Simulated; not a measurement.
**LiMgH+ (doublet): correlated methods under varied settings**

What do other methods and options give for LiMgH+ (doublet) at this geometry, and how long do they take?

Method: the settings change from run to run; program: unnamed code, Gaussian basis.

29 further runs of the same task are left out: 12 for a known fault of the program, 8 that didn't finish, 9 set aside as unsound or not needed. Runs told in other sessions of the task aren't counted.

### 1 The geometry

The geometry is a PBE0/def2-TZVP stationary point (not a proven minimum) of the parent state, kept for this charge and spin.

3 atoms, charge 1, spin multiplicity 2.

Atoms are counted from 1 here; the program's logs count them from 0.

Bond lengths: Mg2–H3 1.746 Å.

### 2 BCCD(T) on UHF/def2-SVP

Contents of in.yaml:

```yaml
crystal:
  periodic: [false, false, false]
  atoms:
    - {symbol: Li, position_ang: [0.000000, 0.000000, 2.442033]}
    - {symbol: Mg, position_ang: [0.000000, 0.000000, -0.347867]}
    - {symbol: H, position_ang: [0.000000, 0.000000, -2.094167]}
basis:
  gaussian: {orbitals: def2-SVP}
total_charge: 1
magnetization: {spin_polarized: true, initial_magnetization: 1}
correlation: {method: bccd_t, electrons: all}
output: {forces: true}
```

Command:

```bash
$ dft run in.yaml --threads 1 --pin off --events-out ev --progress --plain --max-ram 2393MiB
```

The program printed, cut to the lines that bear on the results:

```text
Functional definition: HF
  name "HF"
  cite "Fock, Z. Phys. 61, 126 (1930) doi:10.1007/BF01340294"
  parent pbe
[...]
324 factors; integrals over basis functions are off by at most 6.3e-4 eV
[...]
mean field -5641.64295353 eV, -207.3265544994 hartree, gradient 2.3e-6 eV, S^2 0.773813; 1 other end points of the search recorded, 0 dependent functions left out
determinant -5641.64295353 eV, -207.3265544994 hartree, with singles and doubles -5642.84379931 eV, -207.3706847679 hartree
determinant -5638.53048276 eV, -207.2121733083 hartree, with singles and doubles -5640.05940787 eV, -207.2683602697 hartree
determinant -5641.64295353 eV, -207.3265544994 hartree, with singles and doubles -5642.84464510 eV, -207.3707158499 hartree
determinant -5638.53048276 eV, -207.2121733083 hartree, with singles and doubles -5640.05565330 eV, -207.2682222918 hartree
reference -5641.64295353 eV, -207.3265544994 hartree; 8, 7 occupied and 24, 25 virtual orbitals, 324 factors
second order -0.90183936 eV of doubles, -0.00000000 eV of singles
cycle   1  -1.20118131 eV  change    5.1e-4 eV  update   3.3e-3
[...]
cycle  11  -1.20064654 eV  change    7.9e-7 eV  update   1.1e-6
perturbative correction -0.01791541 eV, -0.0006583792 hartree
[...]
Total energy: -5642.86151549 eV, -207.3713358254 hartree
Atom 0 at     0.000000     0.000000     2.442033 Å, force     0.000000    -0.000000     0.776611 eV/Å
Atom 1 at     0.000000     0.000000    -0.347867 Å, force     0.000000     0.000000    -1.205074 eV/Å
Atom 2 at     0.000000     0.000000    -2.094167 Å, force    -0.000000    -0.000000     0.428463 eV/Å
Dipole moment:    -0.000000    -0.000000     1.980700 e Å
```

It took 2.8 s on 1 thread of AMD EPYC 7B13, shared host.

From the report: ⟨S²⟩ of the determinant 0.774 (pure doublet: 0.75); correlation -1.2186 eV; largest double amplitude 0.05.

### 3 BCCD on UHF/def2-SVPD

Changes to in.yaml since step 2:

```diff
@@ -7,6 +7,7 @@
 basis:
-  gaussian: {orbitals: def2-SVP}
+  gaussian: {orbitals: def2-SVPD, fitting: {mean_field: def2-universal-jkfit}}
 total_charge: 1
 magnetization: {spin_polarized: true, initial_magnetization: 1}
-correlation: {method: bccd_t, electrons: all}
+hamiltonian: {pseudopotentials: {relativity: scalar}}
+correlation: {method: bccd, electrons: valence, diis_vectors: 1}
 output: {forces: true}
```

The command is unchanged.

The program printed, cut to the lines that bear on the results:

```text
Functional definition: HF
  name "HF"
  cite "Fock, Z. Phys. 61, 126 (1930) doi:10.1007/BF01340294"
  parent pbe
[...]
181 factors; integrals over basis functions are off by at most 4.9e-1 eV
[...]
mean field -5649.32985226 eV, -207.6090428174 hartree, gradient 6.0e-7 eV, S^2 0.773667; 1 other end points of the search recorded, 0 dependent functions left out
determinant -5649.32985226 eV, -207.6090428174 hartree, with singles and doubles -5650.60653819 eV, -207.6559601599 hartree
determinant -5646.20457401 eV, -207.4941909600 hartree, with singles and doubles -5647.81849576 eV, -207.5535014905 hartree
determinant -5649.32985226 eV, -207.6090428174 hartree, with singles and doubles -5650.60963580 eV, -207.6560739948 hartree
determinant -5646.20457401 eV, -207.4941909600 hartree, with singles and doubles -5647.81646518 eV, -207.5534268678 hartree
1 core orbitals not correlated: weight in the atoms' cores, before any rotation towards them, 1.000 or more for the frozen orbitals, at most 0.000 for the correlated occupied ones
reference -5649.32985226 eV, -207.6090428174 hartree; 7, 6 occupied and 33, 34 virtual orbitals, 181 factors
second order -0.96599966 eV of doubles, -0.00000000 eV of singles
cycle   1  -1.27917042 eV  change    6.1e-4 eV  update   3.2e-3
[...]
cycle  26  -1.27855624 eV  change   -1.2e-7 eV  update   7.9e-7
[...]
Total energy: -5650.60840850 eV, -207.6560288924 hartree
Relativity: scalar
Atom 0 at     0.000000     0.000000     2.442033 Å, force     0.000000     0.000000     0.799783 eV/Å
Atom 1 at     0.000000     0.000000    -0.347867 Å, force     0.000000     0.000000    -1.199867 eV/Å
Atom 2 at     0.000000     0.000000    -2.094167 Å, force    -0.000000    -0.000000     0.400083 eV/Å
Dipole moment:     0.000000     0.000000     1.996400 e Å
```

Run time: 3.2 s. Hardware: 1 thread of AMD EPYC 7B13, shared host.

From the report: ⟨S²⟩ of the determinant 0.774 (pure doublet: 0.75); correlation -1.2786 eV; largest double amplitude 0.04.

### 4 CCSDT on UHF/def2-TZVP

Contents of in.yaml:

```yaml
crystal:
  periodic: [false, false, false]
  atoms:
    - {symbol: Li, position_ang: [0.000000, 0.000000, 2.442033]}
    - {symbol: Mg, position_ang: [0.000000, 0.000000, -0.347867]}
    - {symbol: H, position_ang: [0.000000, 0.000000, -2.094167]}
basis:
  gaussian: {orbitals: def2-TZVP}
total_charge: 1
magnetization: {spin_polarized: true, initial_magnetization: 1}
hamiltonian: {pseudopotentials: {relativity: none}}
correlation: {method: ccsdt, electrons: outside_noble_gas}
output: {forces: true}
```

Same command.

The program printed, cut to the lines that bear on the results:

```text
Functional definition: HF
  name "HF"
  cite "Fock, Z. Phys. 61, 126 (1930) doi:10.1007/BF01340294"
  parent pbe
[...]
787 factors; integrals over basis functions are off by at most 1.9e-7 eV
[...]
mean field -5643.71927929 eV, -207.4028580634 hartree, gradient 2.8e-6 eV, S^2 0.775698; 1 other end points of the search recorded, 0 dependent functions left out
determinant -5643.71927929 eV, -207.4028580634 hartree, with singles and doubles -5644.72477972 eV, -207.4398095230 hartree
determinant -5640.63176328 eV, -207.2893939430 hartree, with singles and doubles -5641.92972713 eV, -207.3370932347 hartree
determinant -5643.71927929 eV, -207.4028580634 hartree, with singles and doubles -5644.70752696 eV, -207.4391754957 hartree
determinant -5640.63176328 eV, -207.2893939430 hartree, with singles and doubles -5641.91649354 eV, -207.3366069092 hartree
6 core orbitals not correlated: weight in the atoms' cores, before any rotation towards them, 1.000 or more for the frozen orbitals, at most 0.000 for the correlated occupied ones
reference -5643.71927929 eV, -207.4028580634 hartree; 2, 1 occupied and 44, 45 virtual orbitals, 787 factors
second order -0.69879406 eV of doubles, -0.00000000 eV of singles
cycle   1  -0.86634940 eV  change   -1.7e-1 eV  update   4.5e-2
[...]
cycle  17  -1.00569807 eV  change    1.3e-7 eV  update   1.1e-7
[...]
Total energy: -5644.72497735 eV, -207.4398167857 hartree
Atom 0 at     0.000000     0.000000     2.442033 Å, force    -0.000000    -0.000000     0.704890 eV/Å
Atom 1 at     0.000000     0.000000    -0.347867 Å, force    -0.000000     0.000000    -1.106782 eV/Å
Atom 2 at     0.000000     0.000000    -2.094167 Å, force     0.000000    -0.000000     0.401891 eV/Å
Dipole moment:    -0.000000     0.000000     1.951963 e Å
```

Run time: 20 s. Hardware: 1 thread of AMD EPYC 7B13, shared host; peak memory 0.37 GiB.

From the report: ⟨S²⟩ of the determinant 0.776 (pure doublet: 0.75); correlation -1.0057 eV; T1 0.028; largest double amplitude 0.06.

### 5 CCSDT on UHF/6-31++G**

Changes to in.yaml since step 4:

```diff
@@ -7,7 +7,7 @@
 basis:
-  gaussian: {orbitals: def2-TZVP}
+  gaussian: {orbitals: "6-31++G**"}
 total_charge: 1
 magnetization: {spin_polarized: true, initial_magnetization: 1}
-hamiltonian: {pseudopotentials: {relativity: none}}
 correlation: {method: ccsdt, electrons: outside_noble_gas}
+accuracy: high
 output: {forces: true}
```

The command is unchanged.

The program printed, cut to the lines that bear on the results:

```text
Functional definition: HF
  name "HF"
  cite "Fock, Z. Phys. 61, 126 (1930) doi:10.1007/BF01340294"
  parent pbe
[...]
788 factors; integrals over basis functions are off by at most 3.6e-9 eV
[...]
mean field -5643.41567175 eV, -207.3917006922 hartree, gradient 1.7e-8 eV, S^2 0.773568; 1 other end points of the search recorded, 0 dependent functions left out
determinant -5643.41567175 eV, -207.3917006922 hartree, with singles and doubles -5644.37178891 eV, -207.4268373498 hartree
determinant -5640.24265796 eV, -207.2750945864 hartree, with singles and doubles -5641.55035065 eV, -207.3231514064 hartree
determinant -5643.41567175 eV, -207.3917006922 hartree, with singles and doubles -5644.34944608 eV, -207.4260162659 hartree
determinant -5640.24265796 eV, -207.2750945864 hartree, with singles and doubles -5641.53693944 eV, -207.3226585533 hartree
6 core orbitals not correlated: weight in the atoms' cores, before any rotation towards them, 1.000 or more for the frozen orbitals, at most 0.000 for the correlated occupied ones
reference -5643.41567175 eV, -207.3917006922 hartree; 2, 1 occupied and 40, 41 virtual orbitals, 788 factors
second order -0.65798903 eV of doubles, -0.00000000 eV of singles
cycle   1  -0.81468111 eV  change   -1.6e-1 eV  update   4.4e-2
[...]
cycle  27  -0.95174915 eV  change   1.8e-11 eV  update  2.4e-10
[...]
Total energy: -5644.36742090 eV, -207.4266768283 hartree
Atom 0 at     0.000000     0.000000     2.442033 Å, force    -0.000000    -0.000000     0.755518 eV/Å
Atom 1 at     0.000000     0.000000    -0.347867 Å, force     0.000000     0.000000    -1.081183 eV/Å
Atom 2 at     0.000000     0.000000    -2.094167 Å, force     0.000000    -0.000000     0.325665 eV/Å
Dipole moment:     0.000000     0.000000     1.945460 e Å
```

Wall time 28 s (1 thread of AMD EPYC 7B13, shared host); peak memory 0.34 GiB.

From the report: ⟨S²⟩ of the determinant 0.774 (pure doublet: 0.75); correlation -0.9517 eV; T1 0.032; largest double amplitude 0.05.

### 6 CCSDT on UHF/cc-pVTZ-DK

Changes to in.yaml since step 5:

```diff
@@ -7,3 +7,3 @@
 basis:
-  gaussian: {orbitals: "6-31++G**"}
+  gaussian: {orbitals: cc-pVTZ-DK}
 total_charge: 1
@@ -11,3 +11,2 @@
 correlation: {method: ccsdt, electrons: outside_noble_gas}
-accuracy: high
 output: {forces: true}
```

Launched as before.

The program printed, cut to the lines that bear on the results:

```text
Functional definition: HF
  name "HF"
  cite "Fock, Z. Phys. 61, 126 (1930) doi:10.1007/BF01340294"
  parent pbe
[...]
870 factors; integrals over basis functions are off by at most 1.9e-7 eV
[...]
mean field -5652.34406887 eV, -207.7198132346 hartree, gradient 5.8e-7 eV, S^2 0.775431; 1 other end points of the search recorded, 0 dependent functions left out
determinant -5652.34406887 eV, -207.7198132346 hartree, with singles and doubles -5653.50880611 eV, -207.7626165386 hartree
determinant -5649.20172888 eV, -207.6043343697 hartree, with singles and doubles -5650.68540053 eV, -207.6588582973 hartree
determinant -5652.34406887 eV, -207.7198132346 hartree, with singles and doubles -5653.45897010 eV, -207.7607850991 hartree
determinant -5649.20172888 eV, -207.6043343697 hartree, with singles and doubles -5650.65446492 eV, -207.6577214348 hartree
6 core orbitals not correlated: weight in the atoms' cores, before any rotation towards them, 1.000 or more for the frozen orbitals, at most 0.000 for the correlated occupied ones
reference -5652.34406887 eV, -207.7198132346 hartree; 2, 1 occupied and 70, 71 virtual orbitals, 870 factors
second order -0.81842298 eV of doubles, -0.00000000 eV of singles
cycle   1  -0.98865286 eV  change   -1.7e-1 eV  update   4.6e-2
[...]
cycle  17  -1.13336395 eV  change    2.3e-7 eV  update   2.1e-7
[...]
Total energy: -5653.47743282 eV, -207.7614635914 hartree
Relativity: scalar
Atom 0 at     0.000000     0.000000     2.442033 Å, force    -0.000000    -0.000000     0.746936 eV/Å
Atom 1 at     0.000000     0.000000    -0.347867 Å, force     0.000000    -0.000000    -1.147132 eV/Å
Atom 2 at     0.000000     0.000000    -2.094167 Å, force     0.000000     0.000000     0.400196 eV/Å
Dipole moment:     0.000000     0.000000     1.961392 e Å
```

Run time: 1.9 min. Hardware: 1 thread of AMD EPYC 7B13, shared host; peak memory 1.3 GiB.

From the report: ⟨S²⟩ of the determinant 0.775 (pure doublet: 0.75); correlation -1.1334 eV; T1 0.027; largest double amplitude 0.04.

### 7 All runs side by side

| level | correlated | functions | energy (eV) | time |
| --- | --- | --- | --- | --- |
| BCCD(T) on UHF/def2-SVP | all | 32 | -5642.8615 | 2.8 s |
| BCCD on UHF/def2-SVPD (relativity set) | valence | 41 | -5650.6084 | 3.2 s |
| CCSDT on UHF/def2-TZVP | outside noble gas | 52 | -5644.7250 | 20 s |
| CCSDT on UHF/6-31++G** | outside noble gas | 48 | -5644.3674 | 28 s |
| CCSDT on UHF/cc-pVTZ-DK | outside noble gas | 78 | -5653.4774 | 1.9 min |

### 8 Outcome

| quantity | value |
| --- | --- |
| runs | 5 |
| quickest | BCCD(T) on UHF/def2-SVP, 2.8 s |
| slowest | CCSDT on UHF/cc-pVTZ-DK, 1.9 min |

**Reading.** Total energies in different bases, with other cores or another treatment of relativity can't be set against each other. CCSDT on UHF/cc-pVTZ-DK took 41 times as long as BCCD(T) on UHF/def2-SVP; the jobs differ in more than the method.
